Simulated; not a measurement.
# H2O (triplet): PBE, r2SCAN, B97M-V over a scan of the distance H1–H2 along a hydrogen transfer, cc-pVDZ

How well do these functionals follow the top wave-function level for H2O (triplet) over a scan of the distance H1–H2 along a hydrogen transfer?

The runs use an electronic-structure code, Gaussian basis; cc-pVDZ, all electrons in the functionals.

The runs, in order: PBE, r2SCAN, B97M-V, at 0.693 Å; 0.745 Å; 0.778 Å; 0.811 Å; 0.844 Å; 0.877 Å; 0.910 Å; 0.943 Å; 0.976 Å.

### Step 1. What is computed

The geometry derives from fragments relaxed apart (PBE0/def2-TZVP) and kept rigid, so it is no stationary point. A hydrogen atom is moved between rigid fragments.

3 atoms, charge 0, spin multiplicity 3.

Atoms are counted from 1 here; the program's logs count them from 0.

Bond lengths: H1–H2 0.745 Å, H2–O3 1.221 Å. Angles: H1–H2–O3 180.0°.

Geometry (Å):

```
H     0.0000    0.0000   -0.9037
H     0.0000    0.0000   -0.1587
O     0.0000    0.0000    1.0623
```

No dispersion term is added; B97M-V holds VV10 nonlocal correlation.

The geometry shown and the zero of energy belong to the point 0.745 Å. The yardstick, FCI, and other wave-function levels (R restricted, U unrestricted, valence and pair active spaces) come from earlier runs.

### Step 2. PBE, 0.693 Å

File in.yaml:

```yaml
crystal:
  periodic: [false, false, false]
  atoms:
    - {symbol: H, position_ang: [0.000000, 0.000000, -0.886333]}
    - {symbol: H, position_ang: [0.000000, 0.000000, -0.193333]}
    - {symbol: O, position_ang: [0.000000, 0.000000, 1.079667]}
basis:
  gaussian: {orbitals: cc-pVDZ}
magnetization: {spin_polarized: true, initial_magnetization: 2}
hamiltonian: {xc: {name: PBE}}
output: {orbitals: {seedname: orbitals}}
```

Run with:

```sh
$ dft run in.yaml --threads 1 --pin off --events-out ev --progress --plain --max-ram 3968MiB --backend cpu
```

Log (excerpt; [...] marks lines left out):

```text
Functional definition: PBE
  name "PBE"
  cite "Perdew, Burke & Ernzerhof, Phys. Rev. Lett. 77, 3865 (1996) doi:10.1103/PhysRevLett.77.3865"
  parent pbe
[...]
251 factors; their error is unknown
[...]
mean field -2071.46207221 eV, -76.1248270662 hartree, gradient 2.6e-6 eV, S^2 2.003934; 5 other end points of the search recorded, 0 dependent functions left out
reference -2071.46208684 eV, -76.1248276038 hartree; 6, 4 occupied and 18, 20 virtual orbitals, 251 factors
Total energy: -2071.46208684 eV, -76.1248276038 hartree
```

It took 0.58 s on 1 thread of AMD EPYC 7R13, shared host.

From the report: ⟨S²⟩ of the determinant 2.004 (pure triplet: 2.00).

### Step 3. PBE, 0.745 Å

File in.yaml:

```yaml
crystal:
  periodic: [false, false, false]
  atoms:
    - {symbol: H, position_ang: [0.000000, 0.000000, -0.903667]}
    - {symbol: H, position_ang: [0.000000, 0.000000, -0.158667]}
    - {symbol: O, position_ang: [0.000000, 0.000000, 1.062333]}
basis:
  gaussian: {orbitals: cc-pVDZ}
magnetization: {spin_polarized: true, initial_magnetization: 2}
hamiltonian: {xc: {name: PBE}}
output: {orbitals: {seedname: orbitals}}
```

Launched as before.

Log (excerpt; [...] marks lines left out):

```text
Functional definition: PBE
  name "PBE"
  cite "Perdew, Burke & Ernzerhof, Phys. Rev. Lett. 77, 3865 (1996) doi:10.1103/PhysRevLett.77.3865"
  parent pbe
[...]
251 factors; their error is unknown
[...]
mean field -2071.63651881 eV, -76.1312378605 hartree, gradient 3.7e-6 eV, S^2 2.004460; 5 other end points of the search recorded, 0 dependent functions left out
reference -2071.63653407 eV, -76.1312384215 hartree; 6, 4 occupied and 18, 20 virtual orbitals, 251 factors
Total energy: -2071.63653407 eV, -76.1312384215 hartree
```

It took 0.55 s on 1 thread of AMD EPYC 7R13, shared host.

From the report: ⟨S²⟩ of the determinant 2.004 (pure triplet: 2.00).

### Step 4. PBE, 0.778 Å

File in.yaml:

```yaml
crystal:
  periodic: [false, false, false]
  atoms:
    - {symbol: H, position_ang: [0.000000, 0.000000, -0.914667]}
    - {symbol: H, position_ang: [0.000000, 0.000000, -0.136667]}
    - {symbol: O, position_ang: [0.000000, 0.000000, 1.051333]}
basis:
  gaussian: {orbitals: cc-pVDZ}
magnetization: {spin_polarized: true, initial_magnetization: 2}
hamiltonian: {xc: {name: PBE}}
output: {orbitals: {seedname: orbitals}}
```

The command is unchanged.

Log (excerpt; [...] marks lines left out):

```text
Functional definition: PBE
  name "PBE"
  cite "Perdew, Burke & Ernzerhof, Phys. Rev. Lett. 77, 3865 (1996) doi:10.1103/PhysRevLett.77.3865"
  parent pbe
[...]
251 factors; their error is unknown
[...]
mean field -2071.70573440 eV, -76.1337814866 hartree, gradient 4.3e-6 eV, S^2 2.004719; 4 other end points of the search recorded, 0 dependent functions left out
reference -2071.70575013 eV, -76.1337820648 hartree; 6, 4 occupied and 18, 20 virtual orbitals, 251 factors
Total energy: -2071.70575013 eV, -76.1337820648 hartree
```

It took 0.61 s on 1 thread of AMD EPYC 7R13, shared host.

From the report: ⟨S²⟩ of the determinant 2.005 (pure triplet: 2.00).

From 0.745 Å: -6.7 kJ/mol.

### Step 5. PBE, 0.811 Å

File in.yaml:

```yaml
crystal:
  periodic: [false, false, false]
  atoms:
    - {symbol: H, position_ang: [0.000000, 0.000000, -0.925667]}
    - {symbol: H, position_ang: [0.000000, 0.000000, -0.114667]}
    - {symbol: O, position_ang: [0.000000, 0.000000, 1.040333]}
basis:
  gaussian: {orbitals: cc-pVDZ}
magnetization: {spin_polarized: true, initial_magnetization: 2}
hamiltonian: {xc: {name: PBE}}
output: {orbitals: {seedname: orbitals}}
```

Same command.

Log (excerpt; [...] marks lines left out):

```text
Functional definition: PBE
  name "PBE"
  cite "Perdew, Burke & Ernzerhof, Phys. Rev. Lett. 77, 3865 (1996) doi:10.1103/PhysRevLett.77.3865"
  parent pbe
[...]
251 factors; their error is unknown
[...]
mean field -2071.75203886 eV, -76.1354831443 hartree, gradient 4.4e-5 eV, S^2 2.004878; 4 other end points of the search recorded, 0 dependent functions left out
reference -2071.75205510 eV, -76.1354837408 hartree; 6, 4 occupied and 18, 20 virtual orbitals, 251 factors
Total energy: -2071.75205510 eV, -76.1354837408 hartree
```

Run time: 0.54 s. Hardware: 1 thread of AMD EPYC 7R13, shared host.

From the report: ⟨S²⟩ of the determinant 2.005 (pure triplet: 2.00).

From 0.745 Å: -11.1 kJ/mol.

### Step 6. PBE, 0.844 Å

File in.yaml:

```yaml
crystal:
  periodic: [false, false, false]
  atoms:
    - {symbol: H, position_ang: [0.000000, 0.000000, -0.936667]}
    - {symbol: H, position_ang: [0.000000, 0.000000, -0.092667]}
    - {symbol: O, position_ang: [0.000000, 0.000000, 1.029333]}
basis:
  gaussian: {orbitals: cc-pVDZ}
magnetization: {spin_polarized: true, initial_magnetization: 2}
hamiltonian: {xc: {name: PBE}}
output: {orbitals: {seedname: orbitals}}
```

The command is unchanged.

Log (excerpt; [...] marks lines left out):

```text
Functional definition: PBE
  name "PBE"
  cite "Perdew, Burke & Ernzerhof, Phys. Rev. Lett. 77, 3865 (1996) doi:10.1103/PhysRevLett.77.3865"
  parent pbe
[...]
251 factors; their error is unknown
[...]
mean field -2071.78023281 eV, -76.1365192528 hartree, gradient 2.8e-5 eV, S^2 2.004910; 4 other end points of the search recorded, 0 dependent functions left out
reference -2071.78024955 eV, -76.1365198678 hartree; 6, 4 occupied and 18, 20 virtual orbitals, 251 factors
Total energy: -2071.78024955 eV, -76.1365198678 hartree
```

Run time: 0.52 s. Hardware: 1 thread of AMD EPYC 7R13, shared host.

From the report: ⟨S²⟩ of the determinant 2.005 (pure triplet: 2.00).

From 0.745 Å: -13.9 kJ/mol.

### Step 7. PBE, 0.877 Å

File in.yaml:

```yaml
crystal:
  periodic: [false, false, false]
  atoms:
    - {symbol: H, position_ang: [0.000000, 0.000000, -0.947667]}
    - {symbol: H, position_ang: [0.000000, 0.000000, -0.070667]}
    - {symbol: O, position_ang: [0.000000, 0.000000, 1.018333]}
basis:
  gaussian: {orbitals: cc-pVDZ}
magnetization: {spin_polarized: true, initial_magnetization: 2}
hamiltonian: {xc: {name: PBE}}
output: {orbitals: {seedname: orbitals}}
```

Same command.

Log (excerpt; [...] marks lines left out):

```text
Functional definition: PBE
  name "PBE"
  cite "Perdew, Burke & Ernzerhof, Phys. Rev. Lett. 77, 3865 (1996) doi:10.1103/PhysRevLett.77.3865"
  parent pbe
[...]
251 factors; their error is unknown
[...]
mean field -2071.79248580 eV, -76.1369695416 hartree, gradient 1.2e-5 eV, S^2 2.004808; 4 other end points of the search recorded, 0 dependent functions left out
reference -2071.79250302 eV, -76.1369701745 hartree; 6, 4 occupied and 18, 20 virtual orbitals, 251 factors
Total energy: -2071.79250302 eV, -76.1369701745 hartree
```

It took 0.48 s on 1 thread of AMD EPYC 7R13, shared host.

From the report: ⟨S²⟩ of the determinant 2.005 (pure triplet: 2.00).

From 0.745 Å: -15.0 kJ/mol.

### Step 8. PBE, 0.910 Å

File in.yaml:

```yaml
crystal:
  periodic: [false, false, false]
  atoms:
    - {symbol: H, position_ang: [0.000000, 0.000000, -0.958667]}
    - {symbol: H, position_ang: [0.000000, 0.000000, -0.048667]}
    - {symbol: O, position_ang: [0.000000, 0.000000, 1.007333]}
basis:
  gaussian: {orbitals: cc-pVDZ}
magnetization: {spin_polarized: true, initial_magnetization: 2}
hamiltonian: {xc: {name: PBE}}
output: {orbitals: {seedname: orbitals}}
```

The command is unchanged.

Log (excerpt; [...] marks lines left out):

```text
Functional definition: PBE
  name "PBE"
  cite "Perdew, Burke & Ernzerhof, Phys. Rev. Lett. 77, 3865 (1996) doi:10.1103/PhysRevLett.77.3865"
  parent pbe
[...]
251 factors; their error is unknown
[...]
mean field -2071.78827520 eV, -76.1368148051 hartree, gradient 5.0e-5 eV, S^2 2.004584; 1 other end points of the search recorded, 0 dependent functions left out
reference -2071.78829288 eV, -76.1368154547 hartree; 6, 4 occupied and 18, 20 virtual orbitals, 251 factors
Total energy: -2071.78829288 eV, -76.1368154547 hartree
```

It took 0.3 s on 1 thread of AMD EPYC 7R13, shared host.

From the report: ⟨S²⟩ of the determinant 2.005 (pure triplet: 2.00).

From 0.745 Å: -14.6 kJ/mol.

### Step 9. PBE, 0.943 Å

File in.yaml:

```yaml
crystal:
  periodic: [false, false, false]
  atoms:
    - {symbol: H, position_ang: [0.000000, 0.000000, -0.969667]}
    - {symbol: H, position_ang: [0.000000, 0.000000, -0.026667]}
    - {symbol: O, position_ang: [0.000000, 0.000000, 0.996333]}
basis:
  gaussian: {orbitals: cc-pVDZ}
magnetization: {spin_polarized: true, initial_magnetization: 2}
hamiltonian: {xc: {name: PBE}}
output: {orbitals: {seedname: orbitals}}
```

Same command.

Log (excerpt; [...] marks lines left out):

```text
Functional definition: PBE
  name "PBE"
  cite "Perdew, Burke & Ernzerhof, Phys. Rev. Lett. 77, 3865 (1996) doi:10.1103/PhysRevLett.77.3865"
  parent pbe
[...]
251 factors; their error is unknown
[...]
mean field -2071.76430037 eV, -76.1359337461 hartree, gradient 7.2e-5 eV, S^2 2.004268; 1 other end points of the search recorded, 0 dependent functions left out
reference -2071.76431845 eV, -76.1359344108 hartree; 6, 4 occupied and 18, 20 virtual orbitals, 251 factors
Total energy: -2071.76431845 eV, -76.1359344108 hartree
```

Wall time 0.3 s (1 thread of AMD EPYC 7R13, shared host).

From the report: ⟨S²⟩ of the determinant 2.004 (pure triplet: 2.00).

From 0.745 Å: -12.3 kJ/mol.

### Step 10. PBE, 0.976 Å

File in.yaml:

```yaml
crystal:
  periodic: [false, false, false]
  atoms:
    - {symbol: H, position_ang: [0.000000, 0.000000, -0.980667]}
    - {symbol: H, position_ang: [0.000000, 0.000000, -0.004667]}
    - {symbol: O, position_ang: [0.000000, 0.000000, 0.985333]}
basis:
  gaussian: {orbitals: cc-pVDZ}
magnetization: {spin_polarized: true, initial_magnetization: 2}
hamiltonian: {xc: {name: PBE}}
output: {orbitals: {seedname: orbitals}}
```

Launched as before.

Log (excerpt; [...] marks lines left out):

```text
Functional definition: PBE
  name "PBE"
  cite "Perdew, Burke & Ernzerhof, Phys. Rev. Lett. 77, 3865 (1996) doi:10.1103/PhysRevLett.77.3865"
  parent pbe
[...]
251 factors; their error is unknown
[...]
mean field -2071.71439392 eV, -76.1340997183 hartree, gradient 2.4e-5 eV, S^2 2.003896; 1 other end points of the search recorded, 0 dependent functions left out
reference -2071.71441237 eV, -76.1341003962 hartree; 6, 4 occupied and 18, 20 virtual orbitals, 251 factors
Total energy: -2071.71441237 eV, -76.1341003962 hartree
```

Wall time 0.33 s (1 thread of AMD EPYC 7R13, shared host).

From the report: ⟨S²⟩ of the determinant 2.004 (pure triplet: 2.00).

From 0.745 Å: -7.5 kJ/mol.

### Step 11. r2SCAN, 0.693 Å

File in.yaml:

```yaml
crystal:
  periodic: [false, false, false]
  atoms:
    - {symbol: H, position_ang: [0.000000, 0.000000, -0.886333]}
    - {symbol: H, position_ang: [0.000000, 0.000000, -0.193333]}
    - {symbol: O, position_ang: [0.000000, 0.000000, 1.079667]}
basis:
  gaussian: {orbitals: cc-pVDZ}
magnetization: {spin_polarized: true, initial_magnetization: 2}
hamiltonian: {xc: {name: r2SCAN}}
```

Launched as before.

Log (excerpt; [...] marks lines left out):

```text
Functional definition: r2SCAN
  name "r2SCAN"
  cite "Furness, Kaplan, Ning, Perdew & Sun, J. Phys. Chem. Lett. 11, 8208 (2020) doi:10.1021/acs.jpclett.0c02405"
  cite "Furness, Kaplan, Ning, Perdew & Sun, J. Phys. Chem. Lett. 11, 9248 (2020) doi:10.1021/acs.jpclett.0c03077"
  parent r2scan
[...]
251 factors; their error is unknown
[...]
mean field -2072.89788105 eV, -76.1775920679 hartree, gradient 6.5e-5 eV, S^2 2.007572; 1 other end points of the search recorded, 0 dependent functions left out
reference -2072.89788595 eV, -76.1775922480 hartree; 6, 4 occupied and 18, 20 virtual orbitals, 251 factors
Total energy: -2072.89788595 eV, -76.1775922480 hartree
```

Wall time 0.61 s (1 thread of AMD EPYC 7R13, shared host).

From the report: ⟨S²⟩ of the determinant 2.008 (pure triplet: 2.00).

### Step 12. r2SCAN, 0.745 Å

File in.yaml:

```yaml
crystal:
  periodic: [false, false, false]
  atoms:
    - {symbol: H, position_ang: [0.000000, 0.000000, -0.903667]}
    - {symbol: H, position_ang: [0.000000, 0.000000, -0.158667]}
    - {symbol: O, position_ang: [0.000000, 0.000000, 1.062333]}
basis:
  gaussian: {orbitals: cc-pVDZ}
magnetization: {spin_polarized: true, initial_magnetization: 2}
hamiltonian: {xc: {name: r2SCAN}}
```

The command is unchanged.

Log (excerpt; [...] marks lines left out):

```text
Functional definition: r2SCAN
  name "r2SCAN"
  cite "Furness, Kaplan, Ning, Perdew & Sun, J. Phys. Chem. Lett. 11, 8208 (2020) doi:10.1021/acs.jpclett.0c02405"
  cite "Furness, Kaplan, Ning, Perdew & Sun, J. Phys. Chem. Lett. 11, 9248 (2020) doi:10.1021/acs.jpclett.0c03077"
  parent r2scan
[...]
251 factors; their error is unknown
[...]
mean field -2073.05543363 eV, -76.1833820186 hartree, gradient 7.9e-6 eV, S^2 2.008523; 1 other end points of the search recorded, 0 dependent functions left out
reference -2073.05543868 eV, -76.1833822039 hartree; 6, 4 occupied and 18, 20 virtual orbitals, 251 factors
Total energy: -2073.05543868 eV, -76.1833822039 hartree
```

It took 0.52 s on 1 thread of AMD EPYC 7R13, shared host.

From the report: ⟨S²⟩ of the determinant 2.009 (pure triplet: 2.00).

### Step 13. r2SCAN, 0.778 Å

File in.yaml:

```yaml
crystal:
  periodic: [false, false, false]
  atoms:
    - {symbol: H, position_ang: [0.000000, 0.000000, -0.914667]}
    - {symbol: H, position_ang: [0.000000, 0.000000, -0.136667]}
    - {symbol: O, position_ang: [0.000000, 0.000000, 1.051333]}
basis:
  gaussian: {orbitals: cc-pVDZ}
magnetization: {spin_polarized: true, initial_magnetization: 2}
hamiltonian: {xc: {name: r2SCAN}}
output: {forces: true}
```

Launched as before.

Log:

```text
Functional definition: r2SCAN
  name "r2SCAN"
  cite "Furness, Kaplan, Ning, Perdew & Sun, J. Phys. Chem. Lett. 11, 8208 (2020) doi:10.1021/acs.jpclett.0c02405"
  cite "Furness, Kaplan, Ning, Perdew & Sun, J. Phys. Chem. Lett. 11, 9248 (2020) doi:10.1021/acs.jpclett.0c03077"
  parent r2scan
  parameter k0 = 0.174
  parameter k1 = 0.065
  parameter a1 = 4.9479
  exchange = r2scan_x(k0 = k0, k1 = k1, a1 = a1)
  correlation = r2scan_c
251 factors; their error is unknown
mean field evaluation 1: about -2072.7333 eV, gradient 9.7e0 eV
mean field evaluation 2: about -2072.7628 eV, gradient 9.5e0 eV
mean field evaluation 4: about -2073.1274 eV, gradient 4.7e-1 eV
mean field evaluation 8: about -2073.1183 eV, gradient 1.8e-3 eV
mean field -2073.11832799 eV, -76.1856933434 hartree, gradient 7.7e-6 eV, S^2 2.008959; 0 other end points of the search recorded, 0 dependent functions left out
the calculation of the forces begins
reference -2073.11833315 eV, -76.1856935331 hartree; 6, 4 occupied and 18, 20 virtual orbitals, 251 factors
Total energy: -2073.11833315 eV, -76.1856935331 hartree
Atom 0 at     0.000000     0.000000    -0.914667 Å, force     0.000000     0.000000    -3.060704 eV/Å
Atom 1 at     0.000000     0.000000    -0.136667 Å, force    -0.000000    -0.000000     1.587750 eV/Å
Atom 2 at     0.000000     0.000000     1.051333 Å, force     0.000000     0.000000     1.472954 eV/Å
Dipole moment:     0.000000    -0.000000    -0.194664 e Å
```

Wall time 0.54 s (1 thread of AMD EPYC 7R13, shared host).

From the report: ⟨S²⟩ of the determinant 2.009 (pure triplet: 2.00).

From 0.745 Å: -6.1 kJ/mol.

### Step 14. r2SCAN, 0.811 Å

File in.yaml:

```yaml
crystal:
  periodic: [false, false, false]
  atoms:
    - {symbol: H, position_ang: [0.000000, 0.000000, -0.925667]}
    - {symbol: H, position_ang: [0.000000, 0.000000, -0.114667]}
    - {symbol: O, position_ang: [0.000000, 0.000000, 1.040333]}
basis:
  gaussian: {orbitals: cc-pVDZ}
magnetization: {spin_polarized: true, initial_magnetization: 2}
hamiltonian: {xc: {name: r2SCAN}}
```

Launched as before.

Log (excerpt; [...] marks lines left out):

```text
Functional definition: r2SCAN
  name "r2SCAN"
  cite "Furness, Kaplan, Ning, Perdew & Sun, J. Phys. Chem. Lett. 11, 8208 (2020) doi:10.1021/acs.jpclett.0c02405"
  cite "Furness, Kaplan, Ning, Perdew & Sun, J. Phys. Chem. Lett. 11, 9248 (2020) doi:10.1021/acs.jpclett.0c03077"
  parent r2scan
[...]
251 factors; their error is unknown
[...]
mean field -2073.16240944 eV, -76.1873133070 hartree, gradient 7.7e-5 eV, S^2 2.009182; 0 other end points of the search recorded, 0 dependent functions left out
reference -2073.16241472 eV, -76.1873135012 hartree; 6, 4 occupied and 18, 20 virtual orbitals, 251 factors
Total energy: -2073.16241472 eV, -76.1873135012 hartree
```

Wall time 0.49 s (1 thread of AMD EPYC 7R13, shared host).

From the report: ⟨S²⟩ of the determinant 2.009 (pure triplet: 2.00).

From 0.745 Å: -10.3 kJ/mol.

### Step 15. r2SCAN, 0.844 Å

File in.yaml:

```yaml
crystal:
  periodic: [false, false, false]
  atoms:
    - {symbol: H, position_ang: [0.000000, 0.000000, -0.936667]}
    - {symbol: H, position_ang: [0.000000, 0.000000, -0.092667]}
    - {symbol: O, position_ang: [0.000000, 0.000000, 1.029333]}
basis:
  gaussian: {orbitals: cc-pVDZ}
magnetization: {spin_polarized: true, initial_magnetization: 2}
hamiltonian: {xc: {name: r2SCAN}}
```

The command is unchanged.

Log (excerpt; [...] marks lines left out):

```text
Functional definition: r2SCAN
  name "r2SCAN"
  cite "Furness, Kaplan, Ning, Perdew & Sun, J. Phys. Chem. Lett. 11, 8208 (2020) doi:10.1021/acs.jpclett.0c02405"
  cite "Furness, Kaplan, Ning, Perdew & Sun, J. Phys. Chem. Lett. 11, 9248 (2020) doi:10.1021/acs.jpclett.0c03077"
  parent r2scan
[...]
251 factors; their error is unknown
[...]
mean field -2073.19274741 eV, -76.1884282068 hartree, gradient 5.2e-5 eV, S^2 2.009141; 0 other end points of the search recorded, 0 dependent functions left out
reference -2073.19275281 eV, -76.1884284051 hartree; 6, 4 occupied and 18, 20 virtual orbitals, 251 factors
Total energy: -2073.19275281 eV, -76.1884284051 hartree
```

Wall time 0.49 s (1 thread of AMD EPYC 7R13, shared host).

From the report: ⟨S²⟩ of the determinant 2.009 (pure triplet: 2.00).

From 0.745 Å: -13.2 kJ/mol.

### Step 16. r2SCAN, 0.877 Å

File in.yaml:

```yaml
crystal:
  periodic: [false, false, false]
  atoms:
    - {symbol: H, position_ang: [0.000000, 0.000000, -0.947667]}
    - {symbol: H, position_ang: [0.000000, 0.000000, -0.070667]}
    - {symbol: O, position_ang: [0.000000, 0.000000, 1.018333]}
basis:
  gaussian: {orbitals: cc-pVDZ}
magnetization: {spin_polarized: true, initial_magnetization: 2}
hamiltonian: {xc: {name: r2SCAN}}
```

Launched as before.

Log (excerpt; [...] marks lines left out):

```text
Functional definition: r2SCAN
  name "r2SCAN"
  cite "Furness, Kaplan, Ning, Perdew & Sun, J. Phys. Chem. Lett. 11, 8208 (2020) doi:10.1021/acs.jpclett.0c02405"
  cite "Furness, Kaplan, Ning, Perdew & Sun, J. Phys. Chem. Lett. 11, 9248 (2020) doi:10.1021/acs.jpclett.0c03077"
  parent r2scan
[...]
251 factors; their error is unknown
[...]
mean field -2073.21136242 eV, -76.1891122957 hartree, gradient 3.9e-5 eV, S^2 2.008828; 0 other end points of the search recorded, 0 dependent functions left out
reference -2073.21136792 eV, -76.1891124978 hartree; 6, 4 occupied and 18, 20 virtual orbitals, 251 factors
Total energy: -2073.21136792 eV, -76.1891124978 hartree
```

It took 0.48 s on 1 thread of AMD EPYC 7R13, shared host.

From the report: ⟨S²⟩ of the determinant 2.009 (pure triplet: 2.00).

From 0.745 Å: -15.0 kJ/mol.

### Step 17. r2SCAN, 0.910 Å

File in.yaml:

```yaml
crystal:
  periodic: [false, false, false]
  atoms:
    - {symbol: H, position_ang: [0.000000, 0.000000, -0.958667]}
    - {symbol: H, position_ang: [0.000000, 0.000000, -0.048667]}
    - {symbol: O, position_ang: [0.000000, 0.000000, 1.007333]}
basis:
  gaussian: {orbitals: cc-pVDZ}
magnetization: {spin_polarized: true, initial_magnetization: 2}
hamiltonian: {xc: {name: r2SCAN}}
output: {forces: true}
```

The command is unchanged.

Log:

```text
Functional definition: r2SCAN
  name "r2SCAN"
  cite "Furness, Kaplan, Ning, Perdew & Sun, J. Phys. Chem. Lett. 11, 8208 (2020) doi:10.1021/acs.jpclett.0c02405"
  cite "Furness, Kaplan, Ning, Perdew & Sun, J. Phys. Chem. Lett. 11, 9248 (2020) doi:10.1021/acs.jpclett.0c03077"
  parent r2scan
  parameter k0 = 0.174
  parameter k1 = 0.065
  parameter a1 = 4.9479
  exchange = r2scan_x(k0 = k0, k1 = k1, a1 = a1)
  correlation = r2scan_c
251 factors; their error is unknown
mean field evaluation 1: about -2072.5718 eV, gradient 1.3e1 eV
mean field evaluation 2: about -2072.1604 eV, gradient 1.6e1 eV
mean field evaluation 4: about -2073.2263 eV, gradient 4.0e-1 eV
mean field evaluation 8: about -2073.2171 eV, gradient 1.1e-3 eV
mean field -2073.21714936 eV, -76.1893249621 hartree, gradient 2.8e-5 eV, S^2 2.008283; 0 other end points of the search recorded, 0 dependent functions left out
the calculation of the forces begins
reference -2073.21715495 eV, -76.1893251674 hartree; 6, 4 occupied and 18, 20 virtual orbitals, 251 factors
Total energy: -2073.21715495 eV, -76.1893251674 hartree
Atom 0 at     0.000000     0.000000    -0.958667 Å, force    -0.000000    -0.000000    -1.884937 eV/Å
Atom 1 at     0.000000     0.000000    -0.048667 Å, force     0.000000     0.000000    -0.053826 eV/Å
Atom 2 at     0.000000     0.000000     1.007333 Å, force    -0.000000    -0.000000     1.938763 eV/Å
Dipole moment:     0.000000     0.000000    -0.235307 e Å
```

Run time: 0.55 s. Hardware: 1 thread of AMD EPYC 7R13, shared host.

From the report: ⟨S²⟩ of the determinant 2.008 (pure triplet: 2.00).

From 0.745 Å: -15.6 kJ/mol.

(Continued in part 2 of 2.)
